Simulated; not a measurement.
Problem. CuCl (zinc blende, space group No. 216) is relaxed with PBE in a plane-wave PAW code. What lattice parameters of the conventional cell result?

Solution. a = 5.424 Å.

Problem. Is it a metal or does it have a gap at this level?

Solution. A gap of 0.53 eV, direct.

Measured, for comparison: gap (eV) 3.39 [0 K or low temperature; 2 K; as given in arXiv:1206.3780] against 0.53; a (Å) 5.409 [0 K or low temperature; extrapolated to low temperature; as given in arXiv:1206.3780] against 5.424. The calculation is for a static lattice.

Space group F-43m (zinc blende). The cell was relaxed with PBE under the symmetry of its start; phonons on a q-mesh show no instability. No spin polarisation was allowed.

Potentials: the later of the program's two PAW sets.
